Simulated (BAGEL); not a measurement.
# PBE0/def2-TZVP (density fitting with cc-pvqz-jkfit) run of CH2N2 (cyanamide)

What is the energy change on altering one bond length of CH2N2 (cyanamide) at PBE0/def2-TZVP (density fitting with cc-pvqz-jkfit)? 

The results are computed with BAGEL 1.2.2.

**The experiment to reproduce.**

From NIST CCCBDB, for the gas: dipole moment 4.32 D.

The results are compared with them further down.

### 1 The molecule

CH2N2 has 5 atoms, charge 0, and is taken as a singlet. SMILES: `N#CN`. Geometry: relaxed at PBE0-D4/def2-TZVP.

Bond lengths: N1–C2 1.154 Å, C2–N3 1.335 Å, N3–H4 1.009 Å, N3–H5 1.009 Å. Angles: N1–C2–N3 177.4°, C2–N3–H4 115.2°, C2–N3–H5 115.2°, H4–N3–H5 113.6°.

### 2 A single-point energy at PBE0/def2-TZVP (density fitting with cc-pvqz-jkfit)

Contents of calc.json:

```json
{ "bagel" : [

{
  "title" : "molecule",
  "basis" : "def2-tzvp.json",
  "df_basis" : "cc-pvqz-jkfit",
  "angstrom" : "true",
  "geometry" : [
    { "atom" : "N", "xyz" : [    0.447810,   -1.270520,    1.345510 ] },
    { "atom" : "C", "xyz" : [    0.216740,   -0.523780,    0.496350 ] },
    { "atom" : "N", "xyz" : [   -0.007960,    0.313840,   -0.518670 ] },
    { "atom" : "H", "xyz" : [   -0.900000,    0.205110,   -0.976640 ] },
    { "atom" : "H", "xyz" : [    0.243420,    1.275350,   -0.346570 ] }
  ]
},
{ "title" : "ks", "xc_func" : "pbe0" },
{ "title" : "print", "file" : "orbitals.molden", "orbitals" : "true" }

]}
```

The basis set def2-TZVP is read from a file made from the Basis Set Exchange's data (not shown).

On the command line:

```console
$ BAGEL_NUM_THREADS=1 BAGEL calc.json > calc.out
```

The log of the run:

```text
* using 1 threads per process

  ===============================================================
  ===============================================================

  *** Geometry ***

  { "atom" : "N", "xyz" : [      0.846238,     -2.400935,      2.542645 ] },
  { "atom" : "C", "xyz" : [      0.409579,     -0.989801,      0.937966 ] },
  { "atom" : "N", "xyz" : [     -0.015042,      0.593072,     -0.980144 ] },
  { "atom" : "H", "xyz" : [     -1.700754,      0.387602,     -1.845582 ] },
  { "atom" : "H", "xyz" : [      0.459997,      2.410062,     -0.654922 ] },

  Number of auxiliary basis functions:      420

  Since a DF basis is specified, we compute 2- and 3-index integrals:
    o Being stored without compression. Storage requirement is 0.037 GB

  Number of basis functions:      105
  Number of electrons      :       22

    * METHOD: MOLECULE                             0.16

  *** Kohn-Sham DFT ***

    * Removing 7537 points whose weight is below 1.00e-10
    * Grid points: 66993

  === Nuclear Repulsion ===
    59.5965203002

       - DIIS with orbital gradients will be used.

  === KS iteration (pbe0 / def2-tzvp.json) ===
      0       -126.40476235          0.17851441           0.20
      1       -126.11632334          0.15286212           0.20
      2       -120.99819630          0.20466241           0.20
      3       -142.03050307          0.11511002           0.20
      4       -148.01845581          0.04721079           0.20
      5       -148.26289611          0.03720005           0.20
      6       -148.59579212          0.01659850           0.21
      7       -148.64058591          0.01022424           0.20
      8       -148.67072108          0.00194509           0.21
      9       -148.67188564          0.00024626           0.20
     10       -148.67190193          0.00006574           0.20
     11       -148.67190297          0.00000675           0.20
     12       -148.67190299          0.00000231           0.20
     13       -148.67190299          0.00000087           0.20
     14       -148.67190299          0.00000055           0.20
     15       -148.67190299          0.00000014           0.21
     16       -148.67190299          0.00000008           0.21
     17       -148.67190299          0.00000003           0.20
     18       -148.67190299          0.00000000           0.21
    * SCF iteration converged.

    * Permanent dipole moment:
           (    0.645087,    -1.330804,     1.089884) a.u.

    * METHOD: KS                                   4.15

    * METHOD: PRINT                                0.02

  ===============================================================
```

It took 4.5 s on 1 thread of Arm Neoverse V2, shared host; peak memory 0.34 GiB.

### 3 The distorted shape at the same level

Contents of dft.json:

```json
{ "bagel" : [

{
  "title" : "molecule",
  "basis" : "def2-tzvp.json",
  "df_basis" : "cc-pvqz-jkfit",
  "angstrom" : "true",
  "geometry" : [
    { "atom" : "N", "xyz" : [    0.515226,   -1.521827,    1.650041 ] },
    { "atom" : "C", "xyz" : [    0.284156,   -0.775087,    0.800881 ] },
    { "atom" : "N", "xyz" : [   -0.007960,    0.313840,   -0.518670 ] },
    { "atom" : "H", "xyz" : [   -0.900000,    0.205110,   -0.976640 ] },
    { "atom" : "H", "xyz" : [    0.243420,    1.275350,   -0.346570 ] }
  ]
},
{
  "title" : "ks",
  "xc_func" : "pbe0"
},
{
  "title" : "print",
  "file" : "orbitals.molden",
  "orbitals" : "true"
}

]}
```

The basis set def2-TZVP is read from a file made from the Basis Set Exchange's data (not shown).

On the command line:

```console
$ BAGEL_NUM_THREADS=1 BAGEL dft.json > dft.out
```

The log of the run:

```text
* using 1 threads per process

  ===============================================================
  ===============================================================

  *** Geometry ***

  { "atom" : "N", "xyz" : [      0.973636,     -2.875836,      3.118126 ] },
  { "atom" : "C", "xyz" : [      0.536977,     -1.464702,      1.513446 ] },
  { "atom" : "N", "xyz" : [     -0.015042,      0.593072,     -0.980144 ] },
  { "atom" : "H", "xyz" : [     -1.700754,      0.387602,     -1.845582 ] },
  { "atom" : "H", "xyz" : [      0.459997,      2.410062,     -0.654922 ] },

  Number of auxiliary basis functions:      420

  Since a DF basis is specified, we compute 2- and 3-index integrals:
    o Being stored without compression. Storage requirement is 0.037 GB

  Number of basis functions:      105
  Number of electrons      :       22

    * METHOD: MOLECULE                             0.16

  *** Kohn-Sham DFT ***

    * Removing 6992 points whose weight is below 1.00e-10
    * Grid points: 67538

  === Nuclear Repulsion ===
    53.5473705191

       - DIIS with orbital gradients will be used.

  === KS iteration (pbe0 / def2-tzvp.json) ===
      0       -127.73303996          0.16655868           0.20
      1       -127.21313589          0.11495231           0.21
      2       -115.85604074          0.17625526           0.20
      3       -144.07515455          0.10048447           0.21
      4       -138.70571532          0.11580097           0.21
      5       -144.41786455          0.10696220           0.20
      6       -141.93936191          0.12920282           0.20
      7       -145.22851162          0.07973691           0.20
      8       -148.19929631          0.03443725           0.20
      9       -148.31881855          0.03042043           0.21
     10       -148.58220337          0.00702594           0.20
     11       -148.59674633          0.00190383           0.21
     12       -148.59780755          0.00038002           0.21
     13       -148.59785729          0.00007384           0.20
     14       -148.59785895          0.00000742           0.20
     15       -148.59785897          0.00000213           0.21
     16       -148.59785897          0.00000106           0.21
     17       -148.59785897          0.00000078           0.20
     18       -148.59785897          0.00000011           0.21
     19       -148.59785897          0.00000004           0.20
     20       -148.59785897          0.00000003           0.20
     21       -148.59785897          0.00000001           0.20
    * SCF iteration converged.

    * Permanent dipole moment:
           (    0.605482,    -1.180732,     0.906834) a.u.

    * METHOD: KS                                   4.77

    * METHOD: PRINT                                0.02

  ===============================================================
```

Wall time 5.4 s (1 thread of Arm Neoverse V2, shared host); peak memory 0.34 GiB.

### 4 Results

At PBE0/def2-TZVP (density fitting with cc-pvqz-jkfit):

```
                                                         quantity          value
                                        first shape: total energy  -148.67190 Eh
                                       first shape: dipole moment         4.67 D
                                         first shape: HOMO energy       -8.02 eV
                                         first shape: LUMO energy        0.17 eV
                                       first shape: HOMO–LUMO gap        8.19 eV
                                    distorted shape: total energy  -148.59786 Eh
                                   distorted shape: dipole moment         4.09 D
                                     distorted shape: HOMO energy       -8.55 eV
                                     distorted shape: LUMO energy       -1.55 eV
                                   distorted shape: HOMO–LUMO gap        7.01 eV
energy change with the C2–N3 bond stretched from 1.335 to 1.736 Å       2.015 eV
```

What this shows: With the C2–N3 bond stretched from 1.335 to 1.736 Å the energy rises by 2.01 eV (46 kcal/mol). Experiment gives 4.32 D for the dipole moment (NIST CCCBDB), so the computed value is 0.35 D (8 %) too high.
